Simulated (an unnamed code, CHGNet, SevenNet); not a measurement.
Ladder of methods for the zone-centre TO phonon frequency of grey tin (α-Sn)

Reference value: 200 cm⁻¹ (measured, low temperature, no zero-point or thermal correction; as tabulated in Tanner et al. (2021), arXiv:2110.11888).

| level (code) | value (cm⁻¹) | cell (Å³/atom) | difference (%) |
|---|---|---|---|
| CHGNet 0.3.0 (CHGNet) | 135 | 36.86 | -32 |
| CHGNet-r²SCAN (CHGNet) | 76 | 35.78 | -62 |
| SevenNet-0 (SevenNet) | 155 | 36.64 | -22 |
| LDA (unnamed code) | 188 | 33.89 | -6.0 |
| PBE (unnamed code) | 174 | 36.84 | -13.0 |
| PBEsol (unnamed code) | 183 | 34.94 | -8.5 |
| r²SCAN (unnamed code) | 189 | 35.38 | -5.5 |

Nearest, and alike: r²SCAN (-5.5 %), LDA (-6.0 %). CHGNet-r²SCAN (-62 %) misses by most. Every level misses the reference by more than 3 %. All 7 levels lie below the reference.

The reference has no zero-point or thermal correction, while the calculations are for a static lattice, so the differences are not the levels' errors alone.  LDA, PBE, PBEsol, r²SCAN: the solid has no gap at this level, which affects its response. Each level is taken at its own relaxed cell. Cutoffs differ between the levels. The unnamed code's density-functional and Hartree–Fock values are scalar-relativistic unless marked +SOC, with PAW data made under PBE.

Machine-learned potentials (CHGNet 0.3.0, CHGNet-r²SCAN, SevenNet-0) are trained on DFT data, which may include these solids. Under both CHGNet models the diamond structure is dynamically unstable, with imaginary acoustic modes away from the zone centre (at X, for example), so their TO values belong to a structure held by symmetry.

Differences are worked out from the printed values.

The unnamed code is a first-principles code.
